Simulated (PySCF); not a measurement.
**NaSi⁺: the SCF solver's settings**

Aim: find out which solver settings change the answer for NaSi⁺.

Method: each script names its method and basis; program: PySCF 2.14.0.

1 further run of the same task is left out (it didn't finish).

### Step 1. The starting structure

NaSi⁺: 2 atoms, charge 1, spin multiplicity 1.

Bond lengths: Na1–Si2 2.790 Å.

### Step 2. The base run

input.py

```python
from pyscf import gto, dft

mol = gto.M(
    atom='Na 0 0 0; Si 0 0 2.79',
    basis='minao',
    charge=1,
    spin=0,
    verbose=4,
)
mf = dft.RKS(mol, xc='hse06')
mf.kernel()
mf.dip_moment()
print('orbital energies (hartree):', mf.mo_energy[..., max(0, mol.nelec[1]-3):mol.nelec[0]+3].round(4))
```

Started as:

```
$ OMP_NUM_THREADS=1 python input.py
```

The log of this run is left out.

In short: E(SCF) = -451.245520 Eh, 6 cycles.

The bond length is a typed value, not an optimised one. The dipole of an ion depends on the origin.

### Step 3. Second-order solver on

Run 1 changes second-order solver: off → on.

Changes to input.py since step 2:

```diff
@@ -10,2 +10,3 @@
 mf = dft.RKS(mol, xc='hse06')
+mf = mf.newton()
 mf.kernel()
```

Started as:

```
$ OMP_NUM_THREADS=1 python input.py
```

The log of the run:

```text
PySCF version 2.14.0

[INPUT] verbose = 4
[INPUT] num. atoms = 2
[INPUT] num. electrons = 24
[INPUT] charge = 1
[INPUT] spin (= nelec alpha-beta = 2S) = 0
[INPUT] symmetry False subgroup None
[INPUT] Mole.unit = angstrom
[INPUT] Symbol           X                Y                Z      unit          X                Y                Z       unit  Magmom
[INPUT]  1 Na     0.000000000000   0.000000000000   0.000000000000 AA    0.000000000000   0.000000000000   0.000000000000 Bohr   0.0
[INPUT]  2 Si     0.000000000000   0.000000000000   2.790000000000 AA    0.000000000000   0.000000000000   5.272335887537 Bohr   0.0

nuclear repulsion = 29.2090646887742
number of shells = 4
number of NR pGTOs = 88
number of NR cGTOs = 15
basis = minao
ecp = {}

******** <class 'pyscf.soscf.newton_ah.SecondOrderRKS'> ********
method = SecondOrderRKS
initial guess = minao
damping factor = 0
level_shift factor = 0
DIIS = <class 'pyscf.scf.diis.CDIIS'>
diis_start_cycle = 1
diis_space = 8
diis_damp = 0
SCF conv_tol = 1e-09
SCF conv_tol_grad = None
SCF max_cycles = 50
direct_scf = True
direct_scf_tol = 1e-13
XC library pyscf.dft.libxc version 7.0.0
    S. Lehtola, C. Steigemann, M. J.T. Oliveira, and M. A.L. Marques.,  SoftwareX 7, 1–5 (2018)
XC functionals = hse06
    J. Heyd, G. E. Scuseria, and M. Ernzerhof.,  J. Chem. Phys. 118, 8207 (2003)
    J. Heyd, G. E. Scuseria, and M. Ernzerhof.,  J. Chem. Phys. 124, 219906 (2006)
    A. V. Krukau, O. A. Vydrov, A. F. Izmaylov, and G. E. Scuseria.,  J. Chem. Phys. 125, 224106 (2006)
radial grids:
    Treutler-Ahlrichs [JCP 102, 346 (1995); DOI:10.1063/1.469408] (M4) radial grids

becke partition: Becke, JCP 88, 2547 (1988); DOI:10.1063/1.454033
pruning grids: <function nwchem_prune>
grids dens level: 3
symmetrized grids: False
atomic radii adjust function: <function treutler_atomic_radii_adjust>
small_rho_cutoff = 0
******** <class 'pyscf.dft.rks.RKS'> Newton solver flags ********
SCF tol = 1e-09
conv_tol_grad = None
max. SCF cycles = 50
direct_scf = True
direct_scf_tol = 1e-13
max_cycle_inner = 12
max_stepsize = 0.05
ah_start_tol = 1e+09
ah_level_shift = 0
ah_conv_tol = 1e-12
ah_lindep = 1e-14
ah_start_cycle = 1
ah_max_cycle = 40
ah_grad_trust_region = 2.5
kf_interval = 4
kf_trust_region = 5
canonicalization = True
Set conv_tol_grad to 3.16228e-05
Initial guess from minao.
tot grids = 37280
Initial guess E= -451.242458800116  |g|= 0.0449814
macro= 0  E= -451.245506168489  delta_E= -0.00304737  |g|= 0.0449814  2 KF 5 JK
macro= 1  E= -451.245519893876  delta_E= -1.37254e-05  |g|= 0.00478899  1 KF 4 JK
macro= 2  E= -451.245519893876  delta_E= -7.95808e-13  |g|= 9.72613e-06  1 KF 2 JK
Canonicalize SCF orbitals
macro X = 3  E=-451.245519893876  |g|= 9.72613e-06  total 5 KF 15 JK
converged SCF energy = -451.245519893876

WARN: System has nonzero charge 1; the dipole moment is origin-dependent.
Location of origin: [0. 0. 0.]

Dipole moment(X, Y, Z, Debye): -0.00000,  0.00000,  2.03543
orbital energies (hartree): [-1.3799 -0.6385 -0.3638 -0.3272 -0.3272 -0.2187]
```

It took 2.8 s on 1 thread of Arm Neoverse V2, shared host.

Outcome: E(SCF) = -451.245520 Eh (no change), 3 macro-iterations.

### Step 4. Damping 0.95

Run 2 changes damping: none → 0.95.

Changes to input.py since step 2:

```diff
@@ -10,2 +10,4 @@
 mf = dft.RKS(mol, xc='hse06')
+mf.damp = 0.95
+mf.diis_start_cycle = 8
 mf.kernel()
```

Started as:

```
$ OMP_NUM_THREADS=1 python input.py
```

The log of the run, cut to the lines that bear on the results:

```text
[lines on the frontier levels of each cycle are left out]
[... 20 set-up lines left out, the same as in an earlier log ...]
******** <class 'pyscf.dft.rks.RKS'> ********
method = RKS
[... 1 set-up line left out, the same as in an earlier log ...]
damping factor = 0.95
[... 2 set-up lines left out, the same as in an earlier log ...]
diis_start_cycle = 8
[... 22 set-up lines left out, the same as in an earlier log ...]
Set gradient conv threshold to 3.16228e-05
[... 2 set-up lines left out, the same as in an earlier log ...]
init E= -451.450569546975
cycle= 1 E= -451.242458800116  delta_E= 0.208  |g|= 0.045  |ddm|= 1.76
cycle= 2 E= -451.242997813916  delta_E= -0.000539  |g|= 0.041  |ddm|= 0.0255
cycle= 3 E= -451.243427491339  delta_E= -0.00043  |g|= 0.0374  |ddm|= 0.0224
cycle= 4 E= -451.243773284657  delta_E= -0.000346  |g|= 0.0343  |ddm|= 0.0198
cycle= 5 E= -451.244053817228  delta_E= -0.000281  |g|= 0.0315  |ddm|= 0.0175
cycle= 6 E= -451.244283303074  delta_E= -0.000229  |g|= 0.0291  |ddm|= 0.0156
cycle= 7 E= -451.244472286705  delta_E= -0.000189  |g|= 0.0269  |ddm|= 0.014
cycle= 8 E= -451.245443140848  delta_E= -0.000971  |g|= 0.00612  |ddm|= 0.198
cycle= 9 E= -451.245511347279  delta_E= -6.82e-05  |g|= 0.00199  |ddm|= 0.0651
cycle= 10 E= -451.245519891389  delta_E= -8.54e-06  |g|= 3.22e-05  |ddm|= 0.0166
cycle= 11 E= -451.245519894039  delta_E= -2.65e-09  |g|= 2e-07  |ddm|= 0.000291
cycle= 12 E= -451.245519894039  delta_E= -1.14e-13  |g|= 3.64e-09  |ddm|= 7.98e-07
Extra cycle  E= -451.245519894039  delta_E= 1.14e-13  |g|= 1.13e-09  |ddm|= 3.71e-08
converged SCF energy = -451.245519894039

WARN: System has nonzero charge 1; the dipole moment is origin-dependent.
Location of origin: [0. 0. 0.]

Dipole moment(X, Y, Z, Debye):  0.00000, -0.00000,  2.03513
orbital energies (hartree): [-1.38   -0.6385 -0.3638 -0.3272 -0.3272 -0.2187]
```

It took 2.9 s on 1 thread of Arm Neoverse V2, shared host.

Result: E(SCF) = -451.245520 Eh (no change), 12 cycles.

The script also starts DIIS later, which adds to the count of cycles.

### Step 5. Initial guess sap

Run 3 changes initial guess: minao → sap.

Changes to input.py since step 2:

```diff
@@ -10,2 +10,3 @@
 mf = dft.RKS(mol, xc='hse06')
+mf.init_guess = 'sap'
 mf.kernel()
```

Started as:

```
$ OMP_NUM_THREADS=1 python input.py
```

The log of the run, cut to the lines that bear on the results:

```text
[lines on the frontier levels of each cycle are left out]
[... 22 set-up lines left out, the same as in an earlier log ...]
initial guess = sap
[... 27 set-up lines left out, the same as in an earlier log ...]
Initial guess from superposition of atomic potentials (doi:10.1021/acs.jctc.8b01089)
This is the Gaussian fit version as described in doi:10.1063/5.0004046.
Found SAP basis sapgrasplarge
[... 1 set-up line left out, the same as in an earlier log ...]
WARN: SAP basis coefficients must be equal or closeto total electronic charge: -25.0 !≃ 24
Check fails with value 1.0
[... 1 set-up line left out, the same as in an earlier log ...]
[... 1 set-up line left out, the same as in an earlier log ...]
init E= -451.244395790644
cycle= 1 E= -451.245488703823  delta_E= -0.00109  |g|= 0.00466  |ddm|= 0.119
cycle= 2 E= -451.245516444388  delta_E= -2.77e-05  |g|= 0.00127  |ddm|= 0.0409
cycle= 3 E= -451.245519880576  delta_E= -3.44e-06  |g|= 7.47e-05  |ddm|= 0.011
cycle= 4 E= -451.24551989404  delta_E= -1.35e-08  |g|= 1.93e-07  |ddm|= 0.00065
cycle= 5 E= -451.245519894039  delta_E= 6.82e-13  |g|= 3.03e-09  |ddm|= 1.64e-06
Extra cycle  E= -451.24551989404  delta_E= -2.27e-13  |g|= 8.16e-10  |ddm|= 2.6e-08
converged SCF energy = -451.24551989404

WARN: System has nonzero charge 1; the dipole moment is origin-dependent.
Location of origin: [0. 0. 0.]

Dipole moment(X, Y, Z, Debye):  0.00000, -0.00000,  2.03513
orbital energies (hartree): [-1.38   -0.6385 -0.3638 -0.3272 -0.3272 -0.2187]
```

Wall time 1.8 s (1 thread of Arm Neoverse V2, shared host).

This run: E(SCF) = -451.245520 Eh (no change), 5 cycles.

### Step 6. Point-group symmetry on

Run 4 changes point-group symmetry: off → on.

Changes to input.py since step 2:

```diff
@@ -7,2 +7,3 @@
     spin=0,
+    symmetry=True,
     verbose=4,
```

Started as:

```
$ OMP_NUM_THREADS=1 python input.py
```

The log of the run, cut to the lines that bear on the results:

```text
[lines on the frontier levels of each cycle are left out]
[... 7 set-up lines left out, the same as in an earlier log ...]
[INPUT] symmetry True subgroup None
[... 6 set-up lines left out, the same as in an earlier log ...]
point group symmetry = Coov
symmetry origin: [0.        0.        2.9525081]
symmetry axis x: [1. 0. 0.]
symmetry axis y: [0. 1. 0.]
symmetry axis z: [0. 0. 1.]
num. orbitals of irrep A1 = 9
num. orbitals of irrep E1x = 3
num. orbitals of irrep E1y = 3
[... 6 set-up lines left out, the same as in an earlier log ...]
******** <class 'pyscf.dft.rks_symm.SymAdaptedRKS'> ********
method = SymAdaptedRKS
[... 24 set-up lines left out, the same as in an earlier log ...]
symmetrized grids: True
[... 2 set-up lines left out, the same as in an earlier log ...]
Freeze 0 electrons in irreps []
    24 free electrons in irreps A1 E1x E1y
[... 3 set-up lines left out, the same as in an earlier log ...]
init E= -451.450569546975
cycle= 1 E= -451.242458800116  delta_E= 0.208  |g|= 0.045  |ddm|= 1.76
cycle= 2 E= -451.245261930952  delta_E= -0.0028  |g|= 0.0111  |ddm|= 0.351
cycle= 3 E= -451.24551864564  delta_E= -0.000257  |g|= 0.000737  |ddm|= 0.0963
cycle= 4 E= -451.245519891411  delta_E= -1.25e-06  |g|= 3.27e-05  |ddm|= 0.00657
cycle= 5 E= -451.245519894039  delta_E= -2.63e-09  |g|= 2.37e-07  |ddm|= 0.000288
cycle= 6 E= -451.245519894039  delta_E= -1.14e-13  |g|= 5.04e-09  |ddm|= 1.2e-06
Extra cycle  E= -451.245519894039  delta_E= 3.41e-13  |g|= 1.62e-09  |ddm|= 5.29e-08
converged SCF energy = -451.245519894039

WARN: System has nonzero charge 1; the dipole moment is origin-dependent.
Location of origin: [0. 0. 0.]

Dipole moment(X, Y, Z, Debye):  0.00000,  0.00000,  2.03513
orbital energies (hartree): [-1.38   -0.6385 -0.3638 -0.3272 -0.3272 -0.2187]
```

It took 1.9 s on 1 thread of Arm Neoverse V2, shared host.

Result: E(SCF) = -451.245520 Eh (no change), 6 cycles.

### Step 7. Initial guess vsap

Run 5 changes initial guess: minao → vsap.

Changes to input.py since step 2:

```diff
@@ -10,2 +10,3 @@
 mf = dft.RKS(mol, xc='hse06')
+mf.init_guess = 'vsap'
 mf.kernel()
```

Started as:

```
$ OMP_NUM_THREADS=1 python input.py
```

The log of the run, cut to the lines that bear on the results:

```text
[lines on the frontier levels of each cycle are left out]
[... 22 set-up lines left out, the same as in an earlier log ...]
initial guess = vsap
[... 28 set-up lines left out, the same as in an earlier log ...]
init E= -451.234890622331
cycle= 1 E= -451.244353419419  delta_E= -0.00946  |g|= 0.0228  |ddm|= 0.708
cycle= 2 E= -451.245402200497  delta_E= -0.00105  |g|= 0.00744  |ddm|= 0.255
cycle= 3 E= -451.245519831011  delta_E= -0.000118  |g|= 0.000214  |ddm|= 0.062
cycle= 4 E= -451.245519894036  delta_E= -6.3e-08  |g|= 2.32e-06  |ddm|= 0.00191
cycle= 5 E= -451.24551989404  delta_E= -3.52e-12  |g|= 1.14e-07  |ddm|= 8.58e-06
Extra cycle  E= -451.24551989404  delta_E= 1.14e-13  |g|= 4.01e-08  |ddm|= 1.33e-06
converged SCF energy = -451.24551989404

WARN: System has nonzero charge 1; the dipole moment is origin-dependent.
Location of origin: [0. 0. 0.]

Dipole moment(X, Y, Z, Debye):  0.00000, -0.00000,  2.03513
orbital energies (hartree): [-1.38   -0.6385 -0.3638 -0.3272 -0.3272 -0.2187]
```

Run time: 1.8 s. Hardware: 1 thread of Arm Neoverse V2, shared host.

Result: E(SCF) = -451.245520 Eh (no change), 5 cycles.

### Step 8. Comparison

```csv
run,E(SCF) (hartree),from base (eV),cycles,gap (eV)
base,-451.245520,0,6,1.00
second-order solver on,-451.245520,0.0000,3 macro,1.00
damping 0.95,-451.245520,0.0000,12,1.00
initial guess sap,-451.245520,0.0000,5,1.00
point-group symmetry on,-451.245520,0.0000,6,1.00
initial guess vsap,-451.245520,0.0000,5,1.00
```

Wall time on 1 thread of Arm Neoverse V2, shared host, start-up included: base 1.9 s; second-order solver on 2.8 s; damping 0.95 2.9 s; initial guess sap 1.8 s; point-group symmetry on 1.9 s; initial guess vsap 1.8 s.

Distance from each run's final energy (log10 hartree) by cycle:

```csv
run,cycle 1,cycle 2,cycle 3,cycle 5,cycle 8,cycle 12
base,-2.5,-3.6,-5.9,< -11,done,done
second-order solver on,-4.9,< -11,< -11,done,done,done
damping 0.95,-2.5,-2.6,-2.7,-2.8,-4.1,< -11
initial guess sap,-4.5,-5.5,-7.9,< -11,done,done
point-group symmetry on,-2.5,-3.6,-5.9,< -11,done,done
initial guess vsap,-2.9,-3.9,-7.2,< -11,done,done
```

In words: The SCF energy stays the same, to the digits that matter, with second-order solver on or damping 0.95 or initial guess sap or point-group symmetry on or initial guess vsap. The base needs 6 cycles and the run with damping 0.95 needs 12.
